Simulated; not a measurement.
**CH₄AlN: one molecule under many settings**

How do the results and run time of CH₄AlN respond when the settings are drawn wide?

Method: the settings change from run to run; program: unnamed code, Gaussian basis.

### Step 1. The molecule

An earlier PBE0-D4 in a triple-zeta def2 set relaxation fixed the geometry.

SMILES `N=[CH][AlH2]`, 7 atoms, charge 0, spin multiplicity 1.

Atoms are counted from 1 here; the program's logs count them from 0.

Bond lengths: N1–C2 1.277 Å, N1–H4 1.025 Å, C2–Al3 1.979 Å, C2–H5 1.104 Å, Al3–H6 1.580 Å, Al3–H7 1.590 Å. Angles: C2–N1–H4 112.2°, N1–C2–Al3 115.2°, N1–C2–H5 120.5°, Al3–C2–H5 124.3°, C2–Al3–H6 118.7°, C2–Al3–H7 119.4°, H6–Al3–H7 121.9°.

### Step 2. B3LYP5/def2-TZVPP

Set apart from the defaults: unrestricted orbitals, atoms shaken by 0.15 Å, density fitting with cc-pVTZ-jkfit, finite nuclei, high accuracy.

in.yaml reads:

```yaml
crystal:
  periodic: [false, false, false]
  atoms:
    - {symbol: N, position_ang: [-1.459677, -0.678612, 0.278445]}
    - {symbol: C, position_ang: [-0.437526, -0.195624, -0.899701]}
    - {symbol: Al, position_ang: [1.176555, 0.832668, 0.865414]}
    - {symbol: H, position_ang: [-2.077072, -1.206109, -0.705779]}
    - {symbol: H, position_ang: [-0.273855, -0.318721, -1.845512]}
    - {symbol: H, position_ang: [0.824473, 0.109865, 2.095229]}
    - {symbol: H, position_ang: [2.414977, 1.237988, 0.069944]}
basis:
  gaussian: {orbitals: def2-TZVPP, fitting: {mean_field: cc-pVTZ-jkfit}, nuclear_model: gaussian}
magnetization: {spin_polarized: true, initial_magnetization: 0}
hamiltonian: {xc: {name: B3LYP5}}
accuracy: high
output: {forces: true}
```

Command:

```console
$ dft run in.yaml --threads 2 --pin off --events-out ev --progress --plain --max-ram 4352MiB
```

What it wrote (excerpt; [...] marks lines left out):

```text
Functional definition: B3LYP5
  name "B3LYP5"
  cite "Stephens, Devlin, Chabalowski & Frisch, J. Phys. Chem. 98, 11623 (1994) doi:10.1021/j100096a001"
  cite "Becke, Phys. Rev. A 38, 3098 (1988) doi:10.1103/PhysRevA.38.3098"
  cite "Lee, Yang & Parr, Phys. Rev. B 37, 785 (1988) doi:10.1103/PhysRevB.37.785"
  cite "Vosko, Wilk & Nusair, Can. J. Phys. 58, 1200 (1980) doi:10.1139/p80-159"
[...]
399 factors; integrals over basis functions are off by at most 8.1e-1 eV
[...]
mean field -9180.98809136 eV, -337.3950892603 hartree, gradient 5.9e-8 eV, S^2 0.000000; 2 other end points of the search recorded, 0 dependent functions left out
[...]
reference -9180.98813238 eV, -337.3950907676 hartree; 15, 15 occupied and 145, 145 virtual orbitals, 399 factors
Total energy: -9180.98813238 eV, -337.3950907676 hartree
Atom 0 at    -1.459677    -0.678612     0.278445 Å, force     2.036172    -0.182965   -11.155396 eV/Å
Atom 1 at    -0.437526    -0.195624    -0.899701 Å, force    -1.756330     1.367879    14.746932 eV/Å
Atom 2 at     1.176555     0.832668     0.865414 Å, force    -1.692120    -1.446486    -3.933856 eV/Å
Atom 3 at    -2.077072    -1.206109    -0.705779 Å, force     1.132808     1.208886     4.261420 eV/Å
Atom 4 at    -0.273855    -0.318721    -1.845512 Å, force    -0.247870    -1.343938    -5.820367 eV/Å
Atom 5 at     0.824473     0.109865     2.095229 Å, force    -0.279053    -0.283896     1.712964 eV/Å
Atom 6 at     2.414977     1.237988     0.069944 Å, force     0.806394     0.680521     0.188302 eV/Å
Dipole moment:     0.411747     0.389780    -0.040817 e Å
```

It took 7.5 s on 2 threads of Arm Neoverse V2, shared host; peak memory 0.27 GiB.

Largest force 14.914 eV/Å, dipole 2.73 D, ⟨S²⟩ 0.000.

### Step 3. r2SCAN50/cc-pVDZ

This run has atoms shaken by 0.08 Å.

in.yaml reads:

```yaml
crystal:
  periodic: [false, false, false]
  atoms:
    - {symbol: N, position_ang: [-1.362058, -0.659562, -0.037844]}
    - {symbol: C, position_ang: [-0.469821, -0.162983, -0.537487]}
    - {symbol: Al, position_ang: [0.935844, 0.513156, 0.586541]}
    - {symbol: H, position_ang: [-2.171083, -1.143896, -0.628092]}
    - {symbol: H, position_ang: [-0.275481, -0.210043, -1.684565]}
    - {symbol: H, position_ang: [0.823511, 0.473655, 2.140410]}
    - {symbol: H, position_ang: [2.355092, 0.911777, -0.109524]}
basis:
  gaussian: {orbitals: cc-pVDZ}
hamiltonian: {xc: {name: r2SCAN50}}
```

Launched as before.

What it wrote (excerpt; [...] marks lines left out):

```text
Functional definition: r2SCAN50
  name "r2SCAN50"
  cite "Bursch, Neugebauer, Ehlert & Grimme, J. Chem. Phys. 156, 134105 (2022) doi:10.1063/5.0086040"
  cite "Furness, Kaplan, Ning, Perdew & Sun, J. Phys. Chem. Lett. 11, 8208 (2020) doi:10.1021/acs.jpclett.0c02405"
  cite "Furness, Kaplan, Ning, Perdew & Sun, J. Phys. Chem. Lett. 11, 9248 (2020) doi:10.1021/acs.jpclett.0c03077"
  parent r2scan
[...]
621 factors; integrals over basis functions are off by at most 1.2e-3 eV
[...]
mean field -9183.20522841 eV, -337.4765675441 hartree, gradient 3.9e-5 eV, S^2 0.000000; 0 other end points of the search recorded, 0 dependent functions left out
reference -9183.20523588 eV, -337.4765678185 hartree; 15, 15 occupied and 51, 51 virtual orbitals, 621 factors
Total energy: -9183.20523588 eV, -337.4765678185 hartree
```

It took 1.2 s on 2 threads of Arm Neoverse V2, shared host.

### Step 4. rPW86-PBE/6-31G

This run has density fitting with def2-universal-jkfit, D3(BJ) with three-body dispersion.

in.yaml reads:

```yaml
crystal:
  periodic: [false, false, false]
  atoms:
    - {symbol: N, position_ang: [-1.402284, -0.663234, 0.033868]}
    - {symbol: C, position_ang: [-0.381156, -0.185792, -0.566146]}
    - {symbol: Al, position_ang: [1.059337, 0.476595, 0.618354]}
    - {symbol: H, position_ang: [-2.115828, -0.996643, -0.622591]}
    - {symbol: H, position_ang: [-0.338488, -0.164643, -1.668707]}
    - {symbol: H, position_ang: [0.843168, 0.416611, 2.182756]}
    - {symbol: H, position_ang: [2.396452, 1.049206, -0.023235]}
basis:
  gaussian: {orbitals: 6-31G, fitting: {mean_field: def2-universal-jkfit}}
hamiltonian: {xc: {name: rPW86-PBE}, dispersion: d3bjatm}
```

Launched as before.

What it wrote:

```text
Functional definition: rPW86-PBE
  name "rPW86-PBE"
  cite "Murray, Lee & Langreth, J. Chem. Theory Comput. 5, 2754 (2009) doi:10.1021/ct900365q"
  cite "Perdew, Burke & Ernzerhof, Phys. Rev. Lett. 77, 3865 (1996) doi:10.1103/PhysRevLett.77.3865"
  parent pbe
  exchange = rpw86_x
  correlation = pbe_c
352 factors; integrals over basis functions are off by at most 9.4e-2 eV
mean field evaluation 1: about -9192.4778 eV, gradient 5.0e1 eV
mean field evaluation 2: about -9135.8225 eV, gradient 1.2e2 eV
mean field evaluation 4: about -9198.2527 eV, gradient 1.2e1 eV
mean field evaluation 8: about -9198.8052 eV, gradient 1.1e-1 eV
mean field -9198.80526462 eV, -338.0498583007 hartree, gradient 9.0e-6 eV, S^2 0.000000; 0 other end points of the search recorded, 0 dependent functions left out
reference -9198.80537066 eV, -338.0498621977 hartree; 15, 15 occupied and 24, 24 virtual orbitals, 352 factors
Total energy: -9198.90874908 eV, -338.0536612844 hartree
```

It took 0.95 s on 2 threads of Arm Neoverse V2, shared host.

### Step 5. SVWN5/def2-mTZVP

Options: charge +1, multiplicity 2, atoms shaken by 0.03 Å.

in.yaml reads:

```yaml
crystal:
  periodic: [false, false, false]
  atoms:
    - {symbol: N, position_ang: [-1.368272, -0.647522, 0.040018]}
    - {symbol: C, position_ang: [-0.357843, -0.169656, -0.551873]}
    - {symbol: Al, position_ang: [1.042497, 0.443342, 0.616250]}
    - {symbol: H, position_ang: [-2.125495, -0.941521, -0.613040]}
    - {symbol: H, position_ang: [-0.280792, -0.128216, -1.738943]}
    - {symbol: H, position_ang: [0.843117, 0.468197, 2.205636]}
    - {symbol: H, position_ang: [2.404512, 1.061532, 0.031260]}
basis:
  gaussian: {orbitals: def2-mTZVP}
total_charge: 1
magnetization: {spin_polarized: true, initial_magnetization: 1}
hamiltonian: {xc: {name: SVWN5}}
output: {forces: true}
```

Launched as before.

What it wrote (excerpt; [...] marks lines left out):

```text
Functional definition: SVWN5
  name "SVWN5"
  cite "Dirac, Proc. Camb. Phil. Soc. 26, 376 (1930) doi:10.1017/S0305004100016108"
  cite "Slater, Phys. Rev. 81, 385 (1951) doi:10.1103/PhysRev.81.385"
  cite "Vosko, Wilk & Nusair, Can. J. Phys. 58, 1200 (1980) doi:10.1139/p80-159"
[...]
729 factors; their error is unknown
[...]
mean field -9127.66888662 eV, -335.4356446270 hartree, gradient 1.3e-5 eV, S^2 0.752829; 3 other end points of the search recorded, 0 dependent functions left out
[...]
reference -9127.66892425 eV, -335.4356460100 hartree; 15, 14 occupied and 57, 58 virtual orbitals, 729 factors
Total energy: -9127.66892425 eV, -335.4356460100 hartree
Atom 0 at    -1.368272    -0.647522     0.040018 Å, force     2.530988     1.318978    -2.556294 eV/Å
Atom 1 at    -0.357843    -0.169656    -0.551873 Å, force    -2.744313    -1.424796    -1.332159 eV/Å
Atom 2 at     1.042497     0.443342     0.616250 Å, force     1.185723     0.708749     2.251012 eV/Å
Atom 3 at    -2.125495    -0.941521    -0.613040 Å, force    -0.782271    -0.402340     0.838611 eV/Å
Atom 4 at    -0.280792    -0.128216    -1.738943 Å, force    -0.083224    -0.009671     1.635183 eV/Å
Atom 5 at     0.843117     0.468197     2.205636 Å, force    -0.161996    -0.153330    -0.350167 eV/Å
Atom 6 at     2.404512     1.061532     0.031260 Å, force     0.055093    -0.037589    -0.486186 eV/Å
Dipole moment:    -0.106787    -0.064417    -0.602115 e Å
```

Wall time 1.1 s (2 threads of Arm Neoverse V2, shared host).

Largest force 3.831 eV/Å, ⟨S²⟩ 0.753.

### Step 6. r2SCANh/aug-pcseg-2

This run has high accuracy.

in.yaml reads:

```yaml
crystal:
  periodic: [false, false, false]
  atoms:
    - {symbol: N, position_ang: [-1.402284, -0.663234, 0.033868]}
    - {symbol: C, position_ang: [-0.381156, -0.185792, -0.566146]}
    - {symbol: Al, position_ang: [1.059337, 0.476595, 0.618354]}
    - {symbol: H, position_ang: [-2.115828, -0.996643, -0.622591]}
    - {symbol: H, position_ang: [-0.338488, -0.164643, -1.668707]}
    - {symbol: H, position_ang: [0.843168, 0.416611, 2.182756]}
    - {symbol: H, position_ang: [2.396452, 1.049206, -0.023235]}
basis:
  gaussian: {orbitals: aug-pcseg-2}
hamiltonian: {xc: {name: r2SCANh}}
accuracy: high
```

The command is unchanged.

What it wrote (excerpt; [...] marks lines left out):

```text
Functional definition: r2SCANh
  name "r2SCANh"
  cite "Bursch, Neugebauer, Ehlert & Grimme, J. Chem. Phys. 156, 134105 (2022) doi:10.1063/5.0086040"
  cite "Furness, Kaplan, Ning, Perdew & Sun, J. Phys. Chem. Lett. 11, 8208 (2020) doi:10.1021/acs.jpclett.0c02405"
  cite "Furness, Kaplan, Ning, Perdew & Sun, J. Phys. Chem. Lett. 11, 9248 (2020) doi:10.1021/acs.jpclett.0c03077"
  parent r2scan
[...]
3623 factors; integrals over basis functions are off by at most 3.7e-9 eV
[...]
mean field -9186.26431866 eV, -337.5889870373 hartree, gradient 2.0e-8 eV, S^2 0.000000; 0 other end points of the search recorded, 0 dependent functions left out
reference -9186.26432036 eV, -337.5889870996 hartree; 15, 15 occupied and 219, 219 virtual orbitals, 3623 factors
Total energy: -9186.26432036 eV, -337.5889870996 hartree
```

Run time: 20 s. Hardware: 2 threads of Arm Neoverse V2, shared host; peak memory 1.5 GiB.

### Step 7. PBE0-DH/x2c-TZVPPall

This run has high accuracy.

Changes to in.yaml since step 6:

```diff
@@ -11,4 +11,4 @@
 basis:
-  gaussian: {orbitals: aug-pcseg-2}
-hamiltonian: {xc: {name: r2SCANh}}
+  gaussian: {orbitals: x2c-TZVPPall}
+hamiltonian: {xc: {name: PBE0-DH}}
 accuracy: high
```

The command is unchanged.

What it wrote (excerpt; [...] marks lines left out):

```text
Functional definition: PBE0-DH
  name "PBE0-DH"
  cite "Brémond & Adamo, J. Chem. Phys. 135, 024106 (2011) doi:10.1063/1.3604569"
  cite "Perdew, Burke & Ernzerhof, Phys. Rev. Lett. 77, 3865 (1996) doi:10.1103/PhysRevLett.77.3865"
[...]
2735 factors; integrals over basis functions are off by at most 5.9e-9 eV
[...]
mean field -9193.08259261 eV, -337.8395539832 hartree, gradient 8.3e-8 eV, S^2 0.000000; 0 other end points of the search recorded, 0 dependent functions left out
7 core orbitals not correlated: weight in the atoms' cores, before any rotation towards them, 1.000 or more for the frozen orbitals, at most 0.000 for the correlated occupied ones
reference -9193.08259458 eV, -337.8395540557 hartree; 8, 8 occupied and 145, 145 virtual orbitals, 2735 factors
second order -14.92780974 eV of doubles, -0.00000000 eV of singles
Total energy: -9194.94857080 eV, -337.9081274169 hartree
Relativity: scalar
```

Wall time 7.5 s (2 threads of Arm Neoverse V2, shared host); peak memory 0.59 GiB.

### Step 8. rPW86-PBE/6-31++G**

This run has relativity set to scalar, high accuracy, the search for lower states set to full.

Changes to in.yaml since step 7:

```diff
@@ -11,4 +11,5 @@
 basis:
-  gaussian: {orbitals: x2c-TZVPPall}
-hamiltonian: {xc: {name: PBE0-DH}}
+  gaussian: {orbitals: "6-31++G**"}
+hamiltonian: {xc: {name: rPW86-PBE}, pseudopotentials: {relativity: scalar}}
 accuracy: high
+scf: {lower_state_search: full}
```

Launched as before.

What it wrote:

```text
Functional definition: rPW86-PBE
  name "rPW86-PBE"
  cite "Murray, Lee & Langreth, J. Chem. Theory Comput. 5, 2754 (2009) doi:10.1021/ct900365q"
  cite "Perdew, Burke & Ernzerhof, Phys. Rev. Lett. 77, 3865 (1996) doi:10.1103/PhysRevLett.77.3865"
  parent pbe
  exchange = rpw86_x
  correlation = pbe_c
1778 factors; integrals over basis functions are off by at most 3.8e-9 eV
mean field evaluation 1: about -9202.5611 eV, gradient 6.2e1 eV
mean field evaluation 2: about -9202.5559 eV, gradient 6.2e1 eV
mean field evaluation 4: about -9207.6889 eV, gradient 4.1e1 eV
mean field evaluation 8: about -9212.3377 eV, gradient 1.0e-1 eV
mean field evaluation 16: about -9212.3368 eV, gradient 5.1e-6 eV
mean field evaluation 32: about -9170.2712 eV, gradient 3.7e1 eV
mean field -9212.33682245 eV, -338.5471338788 hartree, gradient 2.8e-8 eV, S^2 0.000000; 0 other end points of the search recorded, 0 dependent functions left out
reference -9212.33683766 eV, -338.5471344377 hartree; 15, 15 occupied and 70, 70 virtual orbitals, 1778 factors
Total energy: -9212.33683766 eV, -338.5471344377 hartree
Relativity: scalar
```

It took 5.5 s on 2 threads of Arm Neoverse V2, shared host; peak memory 0.31 GiB.

### Step 9. PBE-QIDH/aug-cc-pVDZ

Set apart from the defaults: atoms shaken by 0.15 Å, a grid of angular degree 23, a point charge of 0.50 e beside it, the search for lower states set to full.

in.yaml reads:

```yaml
crystal:
  periodic: [false, false, false]
  atoms:
    - {symbol: N, position_ang: [-1.343421, -0.491277, 0.360176]}
    - {symbol: C, position_ang: [-0.431500, -0.371276, -0.474357]}
    - {symbol: Al, position_ang: [1.015324, 0.421030, 0.645853]}
    - {symbol: H, position_ang: [-1.908963, -1.196584, -0.699662]}
    - {symbol: H, position_ang: [-0.114180, -0.225064, -1.584326]}
    - {symbol: H, position_ang: [0.693938, 0.671615, 2.377157]}
    - {symbol: H, position_ang: [2.189995, 1.402443, 0.134238]}
basis:
  gaussian: {orbitals: aug-cc-pVDZ, final_grid: {core_spheres: 8, valence_spheres: 7, degree: 23}, point_charges: [{charge: 0.50, position_ang: [4.869, -0.040, -0.408]}]}
hamiltonian: {xc: {name: PBE-QIDH}}
scf: {lower_state_search: full}
output: {forces: true}
```

Same command.

What it wrote (excerpt; [...] marks lines left out):

```text
Functional definition: PBE-QIDH
  name "PBE-QIDH"
  cite "Brémond, Sancho-García, Pérez-Jiménez & Adamo, J. Chem. Phys. 141, 031101 (2014) doi:10.1063/1.4890314"
  cite "Perdew, Burke & Ernzerhof, Phys. Rev. Lett. 77, 3865 (1996) doi:10.1103/PhysRevLett.77.3865"
[...]
1076 factors; integrals over basis functions are off by at most 8.6e-4 eV
[...]
mean field -9170.48454437 eV, -337.0090910281 hartree, gradient 3.7e-6 eV, S^2 0.000000; 0 other end points of the search recorded, 0 dependent functions left out
7 core orbitals not correlated: weight in the atoms' cores, before any rotation towards them, 1.000 or more for the frozen orbitals, at most 0.000 for the correlated occupied ones
reference -9170.48456691 eV, -337.0090918563 hartree; 8, 8 occupied and 94, 94 virtual orbitals, 1076 factors
second order -12.57280494 eV of doubles, -0.00000000 eV of singles
[...]
Total energy: -9174.67550189 eV, -337.1631058761 hartree
Atom 0 at    -1.343421    -0.491277     0.360176 Å, force    -5.078459    -4.669995    -4.528980 eV/Å
Atom 1 at    -0.431500    -0.371276    -0.474357 Å, force     7.198464     3.419213    -0.948476 eV/Å
Atom 2 at     1.015324     0.421030     0.645853 Å, force    -0.115494     1.453294     2.481862 eV/Å
Atom 3 at    -1.908963    -1.196584    -0.699662 Å, force    -0.601347     2.071030     4.090033 eV/Å
Atom 4 at    -0.114180    -0.225064    -1.584326 Å, force    -2.124679    -1.429969     0.858672 eV/Å
Atom 5 at     0.693938     0.671615     2.377157 Å, force     0.398004    -0.547178    -1.745559 eV/Å
Atom 6 at     2.189995     1.402443     0.134238 Å, force     0.362637    -0.406136    -0.221528 eV/Å
Dipole moment:    -0.106983    -0.297977    -0.544074 e Å
```

Run time: 3 s. Hardware: 2 threads of Arm Neoverse V2, shared host; peak memory 0.26 GiB.

Largest force 8.253 eV/Å, dipole 3.02 D.

### Step 10. B2PLYP/ANO-RCC-VTZP

Set apart from the defaults: charge -1, multiplicity 2, atoms shaken by 0.15 Å, density fitting with cc-pVTZ-jkfit, the search for lower states set to full.

in.yaml reads:

```yaml
crystal:
  periodic: [false, false, false]
  atoms:
    - {symbol: N, position_ang: [-1.488426, -0.773655, 0.050606]}
    - {symbol: C, position_ang: [-0.495570, -0.228086, -0.678557]}
    - {symbol: Al, position_ang: [1.152286, 0.795003, 0.393457]}
    - {symbol: H, position_ang: [-1.938831, -1.058014, -0.861970]}
    - {symbol: H, position_ang: [-0.401665, -0.208376, -1.796725]}
    - {symbol: H, position_ang: [0.681628, 0.267663, 2.044323]}
    - {symbol: H, position_ang: [2.626165, 0.984095, -0.187203]}
basis:
  gaussian: {orbitals: ANO-RCC-VTZP, fitting: {mean_field: cc-pVTZ-jkfit}}
total_charge: -1
magnetization: {spin_polarized: true, initial_magnetization: 1}
hamiltonian: {xc: {name: B2PLYP}}
scf: {lower_state_search: full}
output: {forces: true}
```

Launched as before.

What it wrote (excerpt; [...] marks lines left out):

```text
Functional definition: B2PLYP
  name "B2PLYP"
  cite "Grimme, J. Chem. Phys. 124, 034108 (2006) doi:10.1063/1.2148954"
  cite "Becke, Phys. Rev. A 38, 3098 (1988) doi:10.1103/PhysRevA.38.3098"
  cite "Lee, Yang & Parr, Phys. Rev. B 37, 785 (1988) doi:10.1103/PhysRevB.37.785"
[...]
399 factors; integrals over basis functions are off by at most 1.2e0 eV
[...]
mean field -9191.73785615 eV, -337.7901358297 hartree, gradient 9.0e-6 eV, S^2 0.768423; 2 other end points of the search recorded, 0 dependent functions left out
7 core orbitals not correlated: weight in the atoms' cores, before any rotation towards them, 1.000 or more for the frozen orbitals, at most 0.000 for the correlated occupied ones
reference -9191.73804144 eV, -337.7901426389 hartree; 9, 8 occupied and 134, 135 virtual orbitals, 399 factors
second order -15.98121476 eV of doubles, -0.00000000 eV of singles
[...]
Total energy: -9196.05296942 eV, -337.9487133176 hartree
Relativity: scalar
Atom 0 at    -1.488426    -0.773655     0.050606 Å, force     1.250348     0.600401    -4.648620 eV/Å
Atom 1 at    -0.495570    -0.228086    -0.678557 Å, force     2.401204     1.039311     2.964490 eV/Å
Atom 2 at     1.152286     0.795003     0.393457 Å, force    -2.474051    -0.719853     0.724896 eV/Å
Atom 3 at    -1.938831    -1.058014    -0.861970 Å, force    -1.354154    -0.634225     1.687105 eV/Å
Atom 4 at    -0.401665    -0.208376    -1.796725 Å, force    -0.908174    -0.401693     0.445694 eV/Å
Atom 5 at     0.681628     0.267663     2.044323 Å, force     0.880334     0.452899    -1.166126 eV/Å
Atom 6 at     2.626165     0.984095    -0.187203 Å, force     0.204492    -0.336840    -0.007438 eV/Å
Dipole moment:    -0.308247    -0.306126    -0.733157 e Å
```

Wall time 16 s (2 threads of Arm Neoverse V2, shared host); peak memory 0.4 GiB.

Largest force 4.851 eV/Å, ⟨S²⟩ 0.768.

### Step 11. All runs side by side

```
               level  charge  multiplicity              geometry  functions  energy (eV)    time
   B3LYP5/def2-TZVPP       0             1                shaken        160    -9180.988   7.5 s
    r2SCAN50/cc-pVDZ       0             1                shaken         66    -9183.205   1.2 s
     rPW86-PBE/6-31G       0             1               relaxed         39    -9198.909  0.95 s
    SVWN5/def2-mTZVP       1             2                shaken         72    -9127.669   1.1 s
 r2SCANh/aug-pcseg-2       0             1               relaxed        234    -9186.264    20 s
PBE0-DH/x2c-TZVPPall       0             1               relaxed        160    -9194.949   7.5 s
 rPW86-PBE/6-31++G**       0             1               relaxed         85    -9212.337   5.5 s
PBE-QIDH/aug-cc-pVDZ       0             1  shaken, point charge        109    -9174.676     3 s
 B2PLYP/ANO-RCC-VTZP      -1             2                shaken        150    -9196.053    16 s
```

### Step 12. Summary of results

| quantity | value |
| --- | --- |
| runs | 9 |
| quickest | rPW86-PBE/6-31G, 0.95 s |
| slowest | r2SCANh/aug-pcseg-2, 20 s |
| spread of total energies, same state and geometry | 26.1 eV |

**Reading.** r2SCANh/aug-pcseg-2 took 21 times as long as rPW86-PBE/6-31G. The jobs differ in tasks and options as well as level. The totals spread over 26 eV; they can't be compared across methods or bases. Some of these runs are scalar-relativistic and others not, which shifts the totals of all-electron atoms past neon by eV; core potentials, where a basis has them, take the core out of the total altogether.
